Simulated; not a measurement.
According to DFT-r²SCAN with PAW potentials, SnSe in the orthorhombic phase (Pnma; Sn on 4c, Se on 4c) relaxes to a = 11.689 Å, b = 4.125 Å, c = 4.696 Å. Sn has 3 nearest neighbours from 2.76 Å (trigonal pyramidal); Se has 3 nearest neighbours from 2.76 Å (trigonal pyramidal). Its formation energy from the elements is -0.46 eV/atom, with no fitted shifts.

It is gapped at this level: 1.01 eV (indirect).

Measured, for comparison: gap (eV) 0.91 [compiled measured gap; temperature not stated; as given in Manish Kothakonda, Aaron D. Kaplan, Eric B. Isaacs et al., ACS Materials Au (2022), arXiv:2208.02841] against 1.01 (no spin–orbit coupling). The calculation is for a static lattice.

The r²SCAN relaxation kept the symmetry of its start. A crystal of weakly bound layers computed without a dispersion correction: the cell and the soft elastic constants depend strongly on that. The references are the lowest solids computed at this level, not always the standard phases. Scalar-relativistic: spin–orbit coupling is off unless named, which matters more the heavier the elements.

Potentials: the later of the program's two PAW sets.
